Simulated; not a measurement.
# Al₂ (triplet): from Hartree-Fock to the top rungs at distance Al1–Al2 = 3.488 Å, cc-pVTZ

How much of the correlation energy of Al₂ (triplet) does each wave-function method recover here?

The runs use an electronic-structure code, Gaussian basis; cc-pVTZ, core rule «outside noble gas», up to 10 orbitals frozen.

Plan: UHF; CCSD(T) on ROHF; CCSD(T) on UHF; BCCD(T) on ROHF; CISD; CCSDT(Q) on ROHF; CCSDT(Q) on UHF; CASSCF and MRCISD+Q, 4 electrons in 4 orbitals; CASSCF and NEVPT2, 4 electrons in 4 orbitals; CASSCF and MRCISD+Q, 6 electrons in 8 orbitals; CASSCF and NEVPT2, 6 electrons in 8 orbitals; Full CI.

### Step 1. The geometry

The geometry derives from a PBE0/def2-TZVP stationary point (not a proven minimum). One bond is set to the value named and the two fragments are kept rigid.

2 atoms, charge 0, spin multiplicity 3.

Atoms are counted from 1 here; the program's logs count them from 0.

No contacts short enough for the rule that draws bonds.

In the tables R marks a restricted open-shell determinant and U an unrestricted one; 'pair' is the active space of 4 electrons in 4 orbitals; 'valence' is the active space of 6 electrons in 8 orbitals; energies count from the table's Hartree-Fock row.

### Step 2. UHF

The input, in.yaml:

```yaml
crystal:
  periodic: [false, false, false]
  atoms:
    - {symbol: Al, position_ang: [0.000000, 0.000000, 0.000000]}
    - {symbol: Al, position_ang: [0.000000, 0.000000, 3.488000]}
basis:
  gaussian: {orbitals: cc-pVTZ}
magnetization: {spin_polarized: true, initial_magnetization: 2}
hamiltonian: {xc: hf}
output: {orbitals: {seedname: orbitals}}
```

Launch:

```console
dft run in.yaml --threads 1 --pin off --events-out ev --progress --plain --max-ram 4096MiB --backend cpu
```

The log of the run:

```text
Functional definition: HF
  name "HF"
  cite "Fock, Z. Phys. 61, 126 (1930) doi:10.1007/BF01340294"
  parent pbe
  exchange = exact_x
  correlation = 0
684 factors; their error is unknown
mean field evaluation 1: about -13163.4950 eV, gradient 3.4e0 eV
mean field evaluation 2: about -13163.7410 eV, gradient 1.7e0 eV
mean field evaluation 4: about -13163.8281 eV, gradient 1.1e-1 eV
mean field evaluation 8: about -13164.0149 eV, gradient 3.9e-4 eV
mean field evaluation 16: about -13164.0460 eV, gradient 3.4e-1 eV
mean field evaluation 32: about -13164.0513 eV, gradient 6.9e-2 eV
mean field evaluation 64: about -13164.0587 eV, gradient 5.3e-2 eV
mean field evaluation 96: about -13163.8217 eV, gradient 3.1e-1 eV
mean field evaluation 128: about -13158.3588 eV, gradient 5.3e0 eV
mean field evaluation 160: about -13163.5142 eV, gradient 3.4e-1 eV
mean field evaluation 192: about -13163.5512 eV, gradient 3.4e-1 eV
mean field evaluation 224: about -13164.0147 eV, gradient 1.9e-1 eV
mean field evaluation 256: about -13163.8120 eV, gradient 6.5e-1 eV
mean field -13164.07701273 eV, -483.7709072860 hartree, gradient 5.6e-6 eV, S^2 2.044007; 12 other end points of the search recorded, 0 dependent functions left out
reference -13164.07701273 eV, -483.7709072860 hartree; 14, 12 occupied and 54, 56 virtual orbitals, 684 factors
Total energy: -13164.07701273 eV, -483.7709072860 hartree
```

It took 4.1 s on 1 thread of AMD EPYC 7R13, shared host.

From the report: ⟨S²⟩ of the determinant 2.044 (pure triplet: 2.00).

### Step 3. CCSD(T) on ROHF

The input, in.yaml:

```yaml
crystal:
  periodic: [false, false, false]
  atoms:
    - {symbol: Al, position_ang: [0.000000, 0.000000, 0.000000]}
    - {symbol: Al, position_ang: [0.000000, 0.000000, 3.488000]}
basis:
  gaussian: {orbitals: cc-pVTZ}
magnetization: {spin_polarized: false, initial_magnetization: 2}
correlation: {method: ccsd_t, electrons: outside_noble_gas}
```

Same command.

The log of the run, shortened:

```text
Functional definition: HF
  name "HF"
  cite "Fock, Z. Phys. 61, 126 (1930) doi:10.1007/BF01340294"
  parent pbe
[...]
441 factors; integrals over basis functions are off by at most 5.8e-4 eV
[...]
mean field -13163.91503262 eV, -483.7649546266 hartree, gradient 6.3e-6 eV, S^2 2.000000; 29 other end points of the search recorded, 0 dependent functions left out
[...]
determinant -13163.91503262 eV, -483.7649546266 hartree, with singles and doubles -13167.28583942 eV, -483.8888294919 hartree
determinant -13163.89819917 eV, -483.7643360089 hartree, with singles and doubles -13167.30232798 eV, -483.8894354352 hartree
determinant -13163.58659289 eV, -483.7528846893 hartree, with singles and doubles -13166.84033134 eV, -483.8724573719 hartree
determinant -13163.29717948 eV, -483.7422489427 hartree, with singles and doubles -13166.49655691 eV, -483.8598238945 hartree
[...]
determinant -13163.91503262 eV, -483.7649546266 hartree, with singles and doubles -13167.19599580 eV, -483.8855277995 hartree
determinant -13163.89819917 eV, -483.7643360089 hartree, with singles and doubles -13167.20602349 eV, -483.8858963104 hartree
determinant -13163.58659289 eV, -483.7528846893 hartree, with singles and doubles -13166.74080993 eV, -483.8688000274 hartree
determinant -13163.20667376 eV, -483.7389229189 hartree, with singles and doubles -13166.67165435 eV, -483.8662586068 hartree
[...]
10 core orbitals not correlated: weight in the atoms' cores, before any rotation towards them, 1.000 or more for the frozen orbitals, at most 0.000 for the correlated occupied ones
reference -13163.89819917 eV, -483.7643360089 hartree; 4, 2 occupied and 54, 56 virtual orbitals, 441 factors
second order -2.49492914 eV of doubles, -0.04948145 eV of singles
cycle   1  -3.30782294 eV  change    1.4e-6 eV  update   2.3e-6
perturbative correction -0.18953533 eV, -0.0069652949 hartree
Total energy: -13167.39555744 eV, -483.8928615547 hartree
```

Run time: 18 s. Hardware: 1 thread of AMD EPYC 7R13, shared host.

From the report: correlation -3.4974 eV; T1 0.033; largest double amplitude 0.15.

### Step 4. CCSD(T) on UHF

Edit in.yaml of step 3 so:

```diff
@@ -7,3 +7,3 @@
   gaussian: {orbitals: cc-pVTZ}
-magnetization: {spin_polarized: false, initial_magnetization: 2}
+magnetization: {spin_polarized: true, initial_magnetization: 2}
 correlation: {method: ccsd_t, electrons: outside_noble_gas}
```

The command is unchanged.

The log of the run, shortened:

```text
Functional definition: HF
  name "HF"
  cite "Fock, Z. Phys. 61, 126 (1930) doi:10.1007/BF01340294"
  parent pbe
[...]
441 factors; integrals over basis functions are off by at most 5.8e-4 eV
[...]
mean field -13164.07734504 eV, -483.7709194980 hartree, gradient 6.1e-6 eV, S^2 2.044007; 31 other end points of the search recorded, 0 dependent functions left out
determinant -13164.07734504 eV, -483.7709194980 hartree, with singles and doubles -13167.27384979 eV, -483.8883888809 hartree
determinant -13164.01521148 eV, -483.7686361318 hartree, with singles and doubles -13167.30653051 eV, -483.8895898752 hartree
determinant -13163.77620579 eV, -483.7598528349 hartree, with singles and doubles -13166.83468043 eV, -483.8722497048 hartree
determinant -13163.51653903 eV, -483.7503102573 hartree, with singles and doubles -13166.49608697 eV, -483.8598066246 hartree
[...]
determinant -13164.07734504 eV, -483.7709194980 hartree, with singles and doubles -13167.19141097 eV, -483.8853593102 hartree
determinant -13164.01521148 eV, -483.7686361318 hartree, with singles and doubles -13167.21320151 eV, -483.8861600979 hartree
determinant -13163.77620579 eV, -483.7598528349 hartree, with singles and doubles -13166.74658104 eV, -483.8690121120 hartree
determinant -13163.32030379 eV, -483.7430987454 hartree, with singles and doubles -13166.67820279 eV, -483.8664992576 hartree
10 core orbitals not correlated: weight in the atoms' cores, before any rotation towards them, 1.000 or more for the frozen orbitals, at most 0.000 for the correlated occupied ones
reference -13164.01521148 eV, -483.7686361318 hartree; 4, 2 occupied and 54, 56 virtual orbitals, 441 factors
second order -2.40723965 eV of doubles, -0.00000000 eV of singles
cycle   1  -3.19798940 eV  change    6.4e-7 eV  update   1.8e-6
perturbative correction -0.18275873 eV, -0.0067162593 hartree
Total energy: -13167.39595960 eV, -483.8928763338 hartree
```

Wall time 22 s (1 thread of AMD EPYC 7R13, shared host).

From the report: ⟨S²⟩ of the determinant 2.036 (pure triplet: 2.00); correlation -3.3807 eV; T1 0.027; largest double amplitude 0.15.

### Step 5. BCCD(T) on ROHF

The input, in.yaml:

```yaml
crystal:
  periodic: [false, false, false]
  atoms:
    - {symbol: Al, position_ang: [0.000000, 0.000000, 0.000000]}
    - {symbol: Al, position_ang: [0.000000, 0.000000, 3.488000]}
basis:
  gaussian: {orbitals: cc-pVTZ}
magnetization: {spin_polarized: false, initial_magnetization: 2}
correlation: {method: bccd_t, electrons: outside_noble_gas}
```

The command is unchanged.

The log of the run, shortened:

```text
Functional definition: HF
  name "HF"
  cite "Fock, Z. Phys. 61, 126 (1930) doi:10.1007/BF01340294"
  parent pbe
[...]
441 factors; integrals over basis functions are off by at most 5.8e-4 eV
[...]
mean field -13163.91503262 eV, -483.7649546266 hartree, gradient 6.3e-6 eV, S^2 2.000000; 29 other end points of the search recorded, 0 dependent functions left out
[...]
determinant -13163.91503262 eV, -483.7649546266 hartree, with singles and doubles -13167.28583942 eV, -483.8888294919 hartree
determinant -13163.89819917 eV, -483.7643360089 hartree, with singles and doubles -13167.30232798 eV, -483.8894354352 hartree
determinant -13163.58659289 eV, -483.7528846893 hartree, with singles and doubles -13166.84033134 eV, -483.8724573719 hartree
determinant -13163.29717948 eV, -483.7422489427 hartree, with singles and doubles -13166.49655691 eV, -483.8598238945 hartree
[...]
determinant -13163.89819917 eV, -483.7643360089 hartree, with singles and doubles -13167.20602349 eV, -483.8858963104 hartree
determinant -13163.58659289 eV, -483.7528846893 hartree, with singles and doubles -13166.74080993 eV, -483.8688000274 hartree
determinant -13163.20667376 eV, -483.7389229189 hartree, with singles and doubles -13166.67165435 eV, -483.8662586068 hartree
[...]
10 core orbitals not correlated: weight in the atoms' cores, before any rotation towards them, 1.000 or more for the frozen orbitals, at most 0.000 for the correlated occupied ones
reference -13163.89819917 eV, -483.7643360089 hartree; 4, 2 occupied and 54, 56 virtual orbitals, 441 factors
second order -2.49492914 eV of doubles, -0.04948145 eV of singles
cycle   1  -3.31016082 eV  change   -2.3e-3 eV  update   6.4e-3
[...]
cycle   9  -3.30664518 eV  change    2.3e-6 eV  update   4.7e-6
perturbative correction -0.19093907 eV, -0.0070168814 hartree
Total energy: -13167.39578343 eV, -483.8928698595 hartree
```

Wall time 20 s (1 thread of AMD EPYC 7R13, shared host).

From the report: correlation -3.4976 eV; largest double amplitude 0.15.

### Step 6. CISD

Edit in.yaml of step 5 so:

```diff
@@ -8,2 +8,2 @@
 magnetization: {spin_polarized: false, initial_magnetization: 2}
-correlation: {method: bccd_t, electrons: outside_noble_gas}
+correlation: {active_space: {ras: {orbitals: [2, 2, 54], electrons: 6, max_holes: 2, max_particles: 2}, fixed_orbitals: true}}
```

Launched as before.

The log of the run, shortened:

```text
Functional definition: HF
  name "HF"
  cite "Fock, Z. Phys. 61, 126 (1930) doi:10.1007/BF01340294"
  parent pbe
[...]
441 factors; integrals over basis functions are off by at most 5.8e-4 eV
[...]
mean field -13163.91503262 eV, -483.7649546266 hartree, gradient 6.3e-6 eV, S^2 2.000000; 23 other end points of the search recorded, 0 dependent functions left out
reference -13163.91503262 eV, -483.7649546266 hartree; 14, 12 occupied and 54, 56 virtual orbitals, 441 factors
state -13167.00292617 eV, -483.8784326216 hartree
Total energy: -13167.00292617 eV, -483.8784326216 hartree
```

It took 4.8 s on 1 thread of AMD EPYC 7R13, shared host.

From the report: 31,000 determinants.

### Step 7. CCSDT(Q) on ROHF

Edit in.yaml of step 6 so:

```diff
@@ -8,2 +8,2 @@
 magnetization: {spin_polarized: false, initial_magnetization: 2}
-correlation: {active_space: {ras: {orbitals: [2, 2, 54], electrons: 6, max_holes: 2, max_particles: 2}, fixed_orbitals: true}}
+correlation: {method: ccsdt_q, electrons: outside_noble_gas}
```

Launch:

```console
dft run in.yaml --threads 2 --pin off --events-out ev --progress --plain --max-ram 24576MiB --backend cuda --devices 0, --max-vram 18GiB
```

The log of the run, shortened:

```text
Functional definition: HF
  name "HF"
  cite "Fock, Z. Phys. 61, 126 (1930) doi:10.1007/BF01340294"
  parent pbe
[...]
746 factors; integrals over basis functions are off by at most 1.2e-7 eV
[...]
mean field -13163.91503433 eV, -483.7649546897 hartree, gradient 4.7e-6 eV, S^2 2.000000; 28 other end points of the search recorded, 0 dependent functions left out
[...]
determinant -13163.91503433 eV, -483.7649546897 hartree, with singles and doubles -13167.28584211 eV, -483.8888295907 hartree
determinant -13163.89820077 eV, -483.7643360678 hartree, with singles and doubles -13167.30233069 eV, -483.8894355348 hartree
determinant -13163.58660636 eV, -483.7528851841 hartree, with singles and doubles -13166.84034243 eV, -483.8724577792 hartree
determinant -13163.29719348 eV, -483.7422494572 hartree, with singles and doubles -13166.49656760 eV, -483.8598242874 hartree
[...]
determinant -13163.89820077 eV, -483.7643360678 hartree, with singles and doubles -13167.20602260 eV, -483.8858962777 hartree
determinant -13163.58660636 eV, -483.7528851841 hartree, with singles and doubles -13166.74081683 eV, -483.8688002811 hartree
determinant -13163.20670086 eV, -483.7389239146 hartree, with singles and doubles -13166.67166355 eV, -483.8662589447 hartree
10 core orbitals not correlated: weight in the atoms' cores, before any rotation towards them, 1.000 or more for the frozen orbitals, at most 0.000 for the correlated occupied ones
reference -13163.89820077 eV, -483.7643360678 hartree; 4, 2 occupied and 54, 56 virtual orbitals, 746 factors
second order -2.49493144 eV of doubles, -0.04948154 eV of singles
cycle   1  -3.03234600 eV  change   -4.9e-1 eV  update   1.0e-1
[...]
cycle  17  -3.55882211 eV  change    4.1e-8 eV  update   5.6e-7
perturbative correction -0.01332359 eV, -0.0004896329 hartree
Total energy: -13167.47034647 eV, -483.8956100008 hartree
```

Run time: 32 s. Hardware: 1 × H100 (card shared with other runs) with 2 threads of AMD EPYC 7R13, shared host; peak host memory 0.87 GiB.

From the report: correlation -3.5721 eV; T1 0.036; largest double amplitude 0.20.

### Step 8. CCSDT(Q) on UHF

Edit in.yaml of step 7 so:

```diff
@@ -7,3 +7,3 @@
   gaussian: {orbitals: cc-pVTZ}
-magnetization: {spin_polarized: false, initial_magnetization: 2}
+magnetization: {spin_polarized: true, initial_magnetization: 2}
 correlation: {method: ccsdt_q, electrons: outside_noble_gas}
```

The command is unchanged.

The log of the run, shortened:

```text
Functional definition: HF
  name "HF"
  cite "Fock, Z. Phys. 61, 126 (1930) doi:10.1007/BF01340294"
  parent pbe
[...]
746 factors; integrals over basis functions are off by at most 1.2e-7 eV
[...]
mean field -13164.07734690 eV, -483.7709195665 hartree, gradient 6.0e-6 eV, S^2 2.044007; 32 other end points of the search recorded, 0 dependent functions left out
determinant -13164.07734690 eV, -483.7709195665 hartree, with singles and doubles -13167.27385197 eV, -483.8883889612 hartree
determinant -13164.01521327 eV, -483.7686361978 hartree, with singles and doubles -13167.30653233 eV, -483.8895899421 hartree
determinant -13163.77621893 eV, -483.7598533175 hartree, with singles and doubles -13166.83469095 eV, -483.8722500914 hartree
determinant -13163.51655285 eV, -483.7503107654 hartree, with singles and doubles -13166.49609673 eV, -483.8598069832 hartree
[...]
determinant -13164.01521327 eV, -483.7686361978 hartree, with singles and doubles -13167.21320025 eV, -483.8861600515 hartree
determinant -13163.77621893 eV, -483.7598533175 hartree, with singles and doubles -13166.74658788 eV, -483.8690123632 hartree
determinant -13163.32033165 eV, -483.7430997692 hartree, with singles and doubles -13166.67821101 eV, -483.8664995597 hartree
10 core orbitals not correlated: weight in the atoms' cores, before any rotation towards them, 1.000 or more for the frozen orbitals, at most 0.000 for the correlated occupied ones
reference -13164.01521327 eV, -483.7686361978 hartree; 4, 2 occupied and 54, 56 virtual orbitals, 746 factors
second order -2.40724147 eV of doubles, -0.00000000 eV of singles
cycle   1  -2.90313737 eV  change   -5.0e-1 eV  update   1.0e-1
[...]
cycle  17  -3.44298837 eV  change    1.0e-7 eV  update   6.9e-7
perturbative correction -0.01302852 eV, -0.0004787893 hartree
Total energy: -13167.47123016 eV, -483.8956424759 hartree
```

Wall time 16 s (1 × H100 (card shared with other runs) with 2 threads of AMD EPYC 7R13, shared host); peak host memory 0.86 GiB.

From the report: ⟨S²⟩ of the determinant 2.036 (pure triplet: 2.00); correlation -3.4560 eV; T1 0.030; largest double amplitude 0.20.

### Step 9. CASSCF and MRCISD+Q, 4 electrons in 4 orbitals

The input, in.yaml:

```yaml
crystal:
  periodic: [false, false, false]
  atoms:
    - {symbol: Al, position_ang: [0.000000, 0.000000, 0.000000]}
    - {symbol: Al, position_ang: [0.000000, 0.000000, 3.488000]}
basis:
  gaussian: {orbitals: cc-pVTZ}
magnetization: {spin_polarized: false, initial_magnetization: 2}
correlation: {method: fic_mrcisd_q, electrons: outside_noble_gas, active_space: {window: {electrons: 4, orbitals: 4}}}
```

Same command.

The log of the run, shortened:

```text
Functional definition: HF
  name "HF"
  cite "Fock, Z. Phys. 61, 126 (1930) doi:10.1007/BF01340294"
  parent pbe
[...]
441 factors; integrals over basis functions are off by at most 5.8e-4 eV
[...]
mean field -13163.91503262 eV, -483.7649546266 hartree, gradient 6.0e-6 eV, S^2 2.000000; 23 other end points of the search recorded, 0 dependent functions left out
reference -13163.89819917 eV, -483.7643360089 hartree; 14, 12 occupied and 54, 56 virtual orbitals, 441 factors
state -13164.30256954 eV, -483.7791963457 hartree
contracted CI cycle   1: correlation 0.00000000 eV, 0.0000000000 hartree, residual 8.79e0 eV
contracted CI cycle   2: correlation -2.50779558 eV, -0.0921597877 hartree, residual 2.06e0 eV
contracted CI cycle   3: correlation -2.66987010 eV, -0.0981159166 hartree, residual 7.69e-1 eV
contracted CI cycle   4: correlation -2.69435905 eV, -0.0990158687 hartree, residual 3.59e-1 eV
contracted CI cycle   5: correlation -2.70048929 eV, -0.0992411511 hartree, residual 1.93e-1 eV
contracted CI cycle   6: correlation -2.70224197 eV, -0.0993055607 hartree, residual 1.08e-1 eV
contracted CI cycle   7: correlation -2.70273503 eV, -0.0993236805 hartree, residual 5.52e-2 eV
contracted CI cycle   8: correlation -2.70284161 eV, -0.0993275972 hartree, residual 2.46e-2 eV
contracted CI cycle   9: correlation -2.70286256 eV, -0.0993283671 hartree, residual 1.02e-2 eV
contracted CI cycle  10: correlation -2.70286594 eV, -0.0993284911 hartree, residual 4.02e-3 eV
contracted CI cycle  11: correlation -2.70286648 eV, -0.0993285109 hartree, residual 1.63e-3 eV
contracted CI cycle  12: correlation -2.70286656 eV, -0.0993285141 hartree, residual 6.51e-4 eV
contracted CI cycle  13: correlation -2.70286658 eV, -0.0993285146 hartree, residual 2.33e-4 eV
state -13164.30256954 eV, -483.7791963457 hartree; corrected -13167.38863314 eV, -483.8926070915 hartree
Total energy: -13167.38863314 eV, -483.8926070915 hartree
```

Wall time 12 s (1 × H100 (card shared with other runs) with 2 threads of AMD EPYC 7R13, shared host); peak host memory 0.8 GiB.

From the report: 16 determinants; active occupations 1.94, 1.00, 0.99, 0.06.

### Step 10. CASSCF and NEVPT2, 4 electrons in 4 orbitals

Edit in.yaml of step 9 so:

```diff
@@ -8,2 +8,2 @@
 magnetization: {spin_polarized: false, initial_magnetization: 2}
-correlation: {method: fic_mrcisd_q, electrons: outside_noble_gas, active_space: {window: {electrons: 4, orbitals: 4}}}
+correlation: {method: sc_nevpt2, electrons: outside_noble_gas, active_space: {window: {electrons: 4, orbitals: 4}}}
```

Launch:

```console
dft run in.yaml --threads 1 --pin off --events-out ev --progress --plain --max-ram 4096MiB --backend cpu
```

The log of the run, shortened:

```text
Functional definition: HF
  name "HF"
  cite "Fock, Z. Phys. 61, 126 (1930) doi:10.1007/BF01340294"
  parent pbe
[...]
441 factors; integrals over basis functions are off by at most 5.8e-4 eV
[...]
mean field -13163.91503262 eV, -483.7649546266 hartree, gradient 6.3e-6 eV, S^2 2.000000; 23 other end points of the search recorded, 0 dependent functions left out
reference -13163.89819917 eV, -483.7643360089 hartree; 14, 12 occupied and 54, 56 virtual orbitals, 441 factors
state -13164.30256954 eV, -483.7791963457 hartree
state -13164.30256954 eV, -483.7791963457 hartree; corrected -13166.36450986 eV, -483.8549712549 hartree
Total energy: -13166.36450986 eV, -483.8549712549 hartree
```

Wall time 9 s (1 thread of AMD EPYC 7R13, shared host).

From the report: 16 determinants; active occupations 1.94, 1.00, 0.99, 0.06.

(Part 1 of 2 ends here.)
